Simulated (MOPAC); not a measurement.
**N2H4 (hydrazine): PM6-D3**

We compute a geometry optimisation of N2H4 (hydrazine). 

Program for the calculation: MOPAC 23.2.5.

13 further runs of the same task are left out: 13 set aside as unsound or not needed.

### Step 1. The system as given

N2H4 has 6 atoms, charge 0, and is taken as a singlet. As SMILES, `NN`. All atoms were displaced at random from a relaxed shape. The run starts from this shape.

Bond lengths: N1–N2 1.416 Å, N1–H3 0.988 Å, N1–H4 1.007 Å, N2–H5 1.026 Å, N2–H6 1.038 Å. Angles: N1–N2–H5 111.9°, N1–N2–H6 108.9°, N2–N1–H3 112.9°, N2–N1–H4 106.5°, H5–N2–H6 106.9°, H3–N1–H4 108.7°.

### Step 2. A geometry optimisation at PM6-D3

Input file calc.mop:

```
PM6-D3 SINGLET DISP MULLIK CYCLES=300 EF GRADIENTS GNORM=0.05 THREADS=1 AUX(PRECISION=6)
H4N2

N     -0.150117 +1    -0.712956 +1     0.192550 +1
N      0.449457 +1     0.565355 +1     0.083925 +1
H     -1.061647 +1    -0.743683 +1    -0.186410 +1
H      0.436291 +1    -1.348184 +1    -0.323427 +1
H      0.081322 +1     1.094156 +1    -0.714104 +1
H      0.228011 +1     1.113676 +1     0.937433 +1
```

The run is started by

```console
$ mopac calc.mop
```

Q: Predict the results. Wanted: total energy at the end; dipole moment; HOMO energy; LUMO energy; HOMO–LUMO gap; dispersion energy; heat of formation.

Answer, from the run:

At PM6-D3:

```
               quantity          value
total energy at the end   -15.17998 Eh
          dipole moment         0.00 D
            HOMO energy       -8.91 eV
            LUMO energy        2.71 eV
          HOMO–LUMO gap       11.63 eV
      dispersion energy   -1.10 kJ/mol
      heat of formation  15.0 kcal/mol
```

In words: At the final geometry: Bond lengths: N1–N2 1.452 Å, N1–H3 1.028 Å, N1–H4 1.028 Å, N2–H5 1.028 Å, N2–H6 1.028 Å. Angles: N1–N2–H5 107.1°, N1–N2–H6 107.1°, N2–N1–H3 107.1°, N2–N1–H4 107.1°, H5–N2–H6 104.6°, H3–N1–H4 104.6°. The optimisation took 27 steps and changed the energy by -0.208 eV. The measured heat of formation at 298 K is 22.8 kcal/mol (Active Thermochemical Tables); the method is off by -7.9 kcal/mol.

**Sources of the measured values.**

From Active Thermochemical Tables, for the gas at 298.15 K: heat of formation 22.8 kcal/mol.

Timing: the MOPAC run behind this (6 atoms in its input) needed 0.06 s on one thread of Arm Neoverse N1. The host was shared, so the time is rough.
